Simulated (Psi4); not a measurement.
**C3H3NO (SMILES c1cocn1) at BHLYP/def2-SVP**

What is the energy change on altering one bond length of C3H3NO at BHLYP/def2-SVP? 

The calculation is run with Psi4 1.11.

**Experimental background.**

NIST CCCBDB quotes, for the gas: dipole moment 1.5 D.

The runs below are set against these values where they give the same quantity.

**1. Starting point**

C3H3NO: 8 atoms, total charge 0, spin state singlet. SMILES: `c1cocn1`. Geometry: relaxed at PBE0-D4/def2-TZVP.

Bond lengths: C1–C2 1.348 Å, C2–O3 1.358 Å, O3–C4 1.344 Å, C1–N5 1.382 Å, C4–N5 1.285 Å, C1–H6 1.078 Å, C2–H7 1.076 Å, C4–H8 1.079 Å. Some angles: C1–C2–O3 107.9°, C2–C1–N5 109.0°, C2–O3–C4 104.3°, O3–C4–N5 114.7°, C1–N5–C4 104.2°, C1–C2–H7 135.2°, O3–C2–H7 117.0°, C2–C1–H6 129.0°, N5–C1–H6 122.1°, O3–C4–H8 116.9°.

**2. Energy and forces at BHLYP/def2-SVP**

Contents of run_ase.py:

```python
import numpy as np
from ase.calculators.psi4 import Psi4
from ase import Atoms

mol = Atoms(['C', 'C', 'O', 'C', 'N', 'H', 'H', 'H'], positions=[
    [-0.061900, 0.929600, 0.395600],
    [1.003400, 0.196300, 0.014100],
    [0.543600, -0.991000, -0.459600],
    [-0.792200, -0.904500, -0.335200],
    [-1.214100, 0.202900, 0.162800],
    [-0.086300, 1.920900, 0.818200],
    [2.069100, 0.345200, 0.007300],
    [-1.369200, -1.756600, -0.659100],
])
calc = Psi4(atoms=mol, method='bhhlyp', basis='def2-SVP', memory='1600MB', num_threads=1, charge=0, multiplicity=1, label='c3h3no', reference='rks')
calc.psi4.set_options({'puream': True, 'e_convergence': 1e-09, 'd_convergence': 1e-08, 'scf_type': 'pk', 'dft_radial_points': 99, 'dft_spherical_points': 590})
mol.calc = calc

forces = mol.get_forces()
print(f'energy: {mol.get_potential_energy():.6f} eV')
print('forces / eV A^-1')
print(np.round(forces, 5))
```

Launch:

```sh
$ python run_ase.py
```

c3h3no.dat, cut to the lines that bear on the results:

```text
[...]
  Running in c1 symmetry.
[...]
  Nuclear repulsion =  164.211462562789649
[...]
  Multiplicity = 1
[...]
  Nalpha       = 18
  Nbeta        = 18
[...]
    Number of basis functions: 85
[...]
   @RKS iter   1:  -245.62359336185401   -9.30924e-02   5.64985e-03 DIIS/ADIIS
[...]
   @RKS iter  13:  -245.74457723868403   -1.22213e-12   3.05482e-09 DIIS
[...]
    Orbital Energies [Eh]
    ---------------------
    Doubly Occupied:
       1A    -19.769500     2A    -14.807688     3A    -10.688253
       4A    -10.658845     5A    -10.626234     6A     -1.278735
       7A     -1.046081     8A     -0.876963     9A     -0.723034
      10A     -0.690090    11A     -0.639037    12A     -0.562369
      13A     -0.537708    14A     -0.505295    15A     -0.482307
      16A     -0.387558    17A     -0.365855    18A     -0.304350
[...]
  @RKS Final Energy:  -245.74457723868403
   => Energetics <=
    Nuclear Repulsion Energy =            164.2114625627896487
    One-Electron Energy =                -657.7582952333547155
    Two-Electron Energy =                 264.8242063796771504
    DFT Exchange-Correlation Energy =     -17.0219509477960784
    Empirical Dispersion Energy =           0.0000000000000000
    VV10 Nonlocal Energy =                  0.0000000000000000
    Total Energy =                       -245.7445772386840304
[...]
 Multipole Moments:
 ------------------------------------------------------------------------------------
     Multipole            Electronic (a.u.)      Nuclear  (a.u.)        Total (a.u.)
 ------------------------------------------------------------------------------------
 L = 1.  Multiply by 2.5417464519 to convert [e a0] to [Debye]
 Dipole X            :         -0.2295442            0.8217875            0.5922434
 Dipole Y            :         -0.9414826            0.8734873           -0.0679953
 Dipole Z            :         -0.3846692            0.3168133           -0.0678558
 Magnitude           :                                                    0.5999833
[...]
  -Total Gradient:
     Atom            X                  Y                   Z
    ------   -----------------  -----------------  -----------------
       1        0.001718657603     0.003812047160     0.001513461568
       2        0.002620370156     0.005958536025     0.002318293511
       3        0.009669121986    -0.010064366116    -0.004862401822
       4       -0.005067552946    -0.006142972324    -0.002307415553
       5       -0.008416618119     0.007736751532     0.003850235090
       6       -0.000296048234    -0.001521296251    -0.000620975931
       7       -0.001234487991    -0.000851690769    -0.000279121864
       8        0.001004265402     0.001073330175     0.000388204809
[...]
```

Standard output:

```text
energy: -6687.050555 eV
forces / eV A^-1
[[-0.08838 -0.19602 -0.07783]
 [-0.13474 -0.3064  -0.11921]
 [-0.49721  0.51753  0.25003]
 [ 0.26058  0.31588  0.11865]
 [ 0.4328  -0.39784 -0.19799]
 [ 0.01522  0.07823  0.03193]
 [ 0.06348  0.0438   0.01435]
 [-0.05164 -0.05519 -0.01996]]
```

Run time: 12 s. Hardware: 1 thread of AMD EPYC 9R45 (Zen 5), shared host; peak memory 0.82 GiB.

**3. The distorted shape: the energy at BHLYP/def2-SVP**

Contents of c3h3no.py:

```python
import psi4

psi4.set_memory('1600 MB')
psi4.set_num_threads(1)
psi4.core.set_output_file('c3h3no.out', False)

molecule = psi4.geometry("""
C
C 1 1.348382
O 2 1.358488 1 107.85185
C 3 1.344366 2 104.34778 1 0.01471
N 4 1.285433 3 114.6709 2 -0.01483
H 1 1.9402 2 128.97315 3 179.98826
H 2 1.076073 1 135.15173 5 -179.99425
H 4 1.078849 5 128.40428 1 -179.99905
symmetry c1
no_reorient
no_com
""")

psi4.set_options({
    'basis': 'def2-SVP',
    'reference': 'rks',
    'puream': True,
    'e_convergence': 1e-09,
    'd_convergence': 1e-08,
    'scf_type': 'pk',
    'dft_radial_points': 99,
    'dft_spherical_points': 590,
})

e, wfn = psi4.energy('BHHLYP', molecule=molecule, return_wfn=True)
print('E =', round(e, 9))
```

Launch:

```sh
$ python c3h3no.py
```

c3h3no.out, cut to the lines that bear on the results:

```text
[...]
  Running in c1 symmetry.
[...]
  Nuclear repulsion =  161.529967471651190
[...]
  Multiplicity = 1
[...]
  Nalpha       = 18
  Nbeta        = 18
[...]
    Number of basis functions: 85
[...]
   @RKS iter   1:  -245.41939304012976   -1.33659e-01   6.22316e-03 DIIS/ADIIS
[...]
   @RKS iter  13:  -245.59569251645789   -6.08225e-12   3.92935e-09 DIIS
[...]
    Orbital Energies [Eh]
    ---------------------
    Doubly Occupied:
       1A    -19.778482     2A    -14.822241     3A    -10.699677
       4A    -10.676714     5A    -10.669265     6A     -1.288305
       7A     -1.056685     8A     -0.880970     9A     -0.717353
      10A     -0.696894    11A     -0.624971    12A     -0.571072
      13A     -0.540043    14A     -0.496449    15A     -0.398489
      16A     -0.397007    17A     -0.353353    18A     -0.311850
[...]
  @RKS Final Energy:  -245.59569251645789
   => Energetics <=
    Nuclear Repulsion Energy =            161.5299674716511902
    One-Electron Energy =                -652.1060143272475216
    Two-Electron Energy =                 261.9043616825948106
    DFT Exchange-Correlation Energy =     -16.9240073434563314
    Empirical Dispersion Energy =           0.0000000000000000
    VV10 Nonlocal Energy =                  0.0000000000000000
    Total Energy =                       -245.5956925164578877
[...]
 Multipole Moments:
 ------------------------------------------------------------------------------------
     Multipole            Electronic (a.u.)      Nuclear  (a.u.)        Total (a.u.)
 ------------------------------------------------------------------------------------
 L = 1.  Multiply by 2.5417464519 to convert [e a0] to [Debye]
 Dipole X            :          0.0002827           -0.0002933           -0.0000106
 Dipole Y            :         -1.7266560            1.8384710            0.1118149
 Dipole Z            :          1.0087066           -0.4015620            0.6071446
 Magnitude           :                                                    0.6173550
[...]
```

Standard output:

```text
E = -245.595692516
```

Run time: 9.9 s. Hardware: 1 thread of AMD EPYC 9R45 (Zen 5), shared host; peak memory 0.8 GiB.

**4. What came out**

Level: BHLYP/def2-SVP.

```
                                                         quantity          value
                                        first shape: total energy  -245.74458 Eh
                                       first shape: dipole moment         1.53 D
                                         first shape: HOMO energy       -8.28 eV
                                         first shape: LUMO energy        1.18 eV
                                       first shape: HOMO–LUMO gap        9.46 eV
                            first shape: largest force on an atom     0.760 eV/Å
                                    distorted shape: total energy  -245.59569 Eh
                                   distorted shape: dipole moment         1.57 D
                                     distorted shape: HOMO energy       -8.49 eV
                                     distorted shape: LUMO energy       -1.21 eV
                                   distorted shape: HOMO–LUMO gap        7.27 eV
energy change with the C1–H6 bond stretched from 1.078 to 1.940 Å       4.051 eV
```

With the C1–H6 bond stretched from 1.078 to 1.940 Å the energy rises by 4.05 eV (93 kcal/mol). The first shape isn't relaxed at this level, so the change isn't measured from a minimum. A restricted reference can't describe the breaking bond well at this length. The largest force (first shape) is 0.76 eV/Å: the shape isn't a stationary point for this species at this level. Experiment gives 1.50 D for the dipole moment (NIST CCCBDB), so the computed value is 0.03 D (1.7 %) too high.
